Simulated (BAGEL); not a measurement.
# A workflow on C5H6 (cyclopentadiene)

Aim: a single-point energy (HF/6-31G), then state gradients and their coupling (CASSCF(4,4)/6-31G), then state gradients and their coupling (CASSCF(4,4)/6-31G) of C5H6 (cyclopentadiene). 

The calculation is run with BAGEL 1.2.2.

2 further runs of the same task are left out: 2 set aside as unsound or not needed.

**What was measured.**

NIST CCCBDB quotes, for the gas: dipole moment 0.42 D.

The results are compared with them further down.

## (1) Starting point

C5H6: 11 atoms, total charge 0, spin state singlet. As SMILES, `C1=CCC=C1`. Geometry: relaxed at PBE0-D4/def2-TZVP.

Bond lengths: C1–C2 1.342 Å, C2–C3 1.493 Å, C3–C4 1.493 Å, C1–C5 1.460 Å, C4–C5 1.342 Å, C1–H6 1.082 Å, C2–H7 1.081 Å, C3–H8 1.098 Å, C3–H9 1.098 Å, C4–H10 1.081 Å, C5–H11 1.082 Å. Some angles: C1–C2–C3 109.1°, C2–C1–C5 109.2°, C2–C3–C4 103.4°, C3–C4–C5 109.1°, C1–C5–C4 109.2°, C1–C2–H7 126.8°, C3–C2–H7 124.1°, C2–C1–H6 126.1°, C5–C1–H6 124.7°, C2–C3–H8 112.0°.

## (2) The energy at HF/6-31G (density fitting with svp-jkfit) (run 1)

Contents of input.json:

```json
{ "bagel": [

{
  "title": "molecule",
  "basis": "6-31g",
  "df_basis": "svp-jkfit",
  "geometry": [
    { "atom": "C", "xyz": [ -2.25047484,  0.82316470, -0.47847865 ] },
    { "atom": "C", "xyz": [ -1.37572062,  0.02910178,  1.76576009 ] },
    { "atom": "C", "xyz": [  1.31524938, -0.76496114,  1.47738788 ] },
    { "atom": "C", "xyz": [  1.84418373, -0.30613563, -1.25477815 ] },
    { "atom": "C", "xyz": [ -0.24453056,  0.61491688, -2.35988998 ] },
    { "atom": "H", "xyz": [ -4.13755535,  1.51310371, -0.86152614 ] },
    { "atom": "H", "xyz": [ -2.40996773, -0.04459754,  3.52641792 ] },
    { "atom": "H", "xyz": [  1.59776344, -2.75314199,  1.99933024 ] },
    { "atom": "H", "xyz": [  2.58155486,  0.32711159,  2.70608781 ] },
    { "atom": "H", "xyz": [  3.64263608, -0.67501017, -2.15164217 ] },
    { "atom": "H", "xyz": [ -0.43955030,  1.12911136, -4.33011844 ] }
  ]
},
{ "title": "hf", "charge": 0 },
{ "title": "print", "file": "orbitals.molden", "orbitals": "true" }

]}
```

On the command line:

```bash
BAGEL_NUM_THREADS=1 BAGEL input.json > input.out
```

Standard output:

```text
* using 1 threads per process

  ===============================================================
  ===============================================================

  *** Geometry ***

  { "atom" : "C", "xyz" : [     -2.250475,      0.823165,     -0.478479 ] },
  { "atom" : "C", "xyz" : [     -1.375721,      0.029102,      1.765760 ] },
  { "atom" : "C", "xyz" : [      1.315249,     -0.764961,      1.477388 ] },
  { "atom" : "C", "xyz" : [      1.844184,     -0.306136,     -1.254778 ] },
  { "atom" : "C", "xyz" : [     -0.244531,      0.614917,     -2.359890 ] },
  { "atom" : "H", "xyz" : [     -4.137555,      1.513104,     -0.861526 ] },
  { "atom" : "H", "xyz" : [     -2.409968,     -0.044598,      3.526418 ] },
  { "atom" : "H", "xyz" : [      1.597763,     -2.753142,      1.999330 ] },
  { "atom" : "H", "xyz" : [      2.581555,      0.327112,      2.706088 ] },
  { "atom" : "H", "xyz" : [      3.642636,     -0.675010,     -2.151642 ] },
  { "atom" : "H", "xyz" : [     -0.439550,      1.129111,     -4.330118 ] },

  Number of auxiliary basis functions:      483

  Since a DF basis is specified, we compute 2- and 3-index integrals:
    o Being stored without compression. Storage requirement is 0.013 GB

  Number of basis functions:       57
  Number of electrons      :       36

    * METHOD: MOLECULE                             0.17

  *** RHF ***

  === Nuclear Repulsion ===
   157.4139124282

      * DIIS with orbital gradients will be used.

  === RHF iteration (6-31g) ===
      0       -192.60736783          0.01661217           0.03
      1       -192.70586533          0.00488601           0.03
      2       -192.71663715          0.00166886           0.03
      3       -192.71786459          0.00024754           0.03
      4       -192.71789706          0.00012247           0.03
      5       -192.71790556          0.00002287           0.03
      6       -192.71790610          0.00000744           0.03
      7       -192.71790614          0.00000219           0.03
      8       -192.71790614          0.00000029           0.03
      9       -192.71790614          0.00000009           0.03
     10       -192.71790614          0.00000003           0.03
     11       -192.71790614          0.00000001           0.03
     12       -192.71790614          0.00000000           0.03
    * SCF iteration converged.

    * Permanent dipole moment:
           (   -0.107298,     0.062507,    -0.121347) a.u.

    * METHOD: HF                                   0.44

    * METHOD: PRINT                                0.01

  ===============================================================
```

Run time: 0.74 s. Hardware: 1 thread of Arm Neoverse V2, shared host.

[end of part 1 of 3]
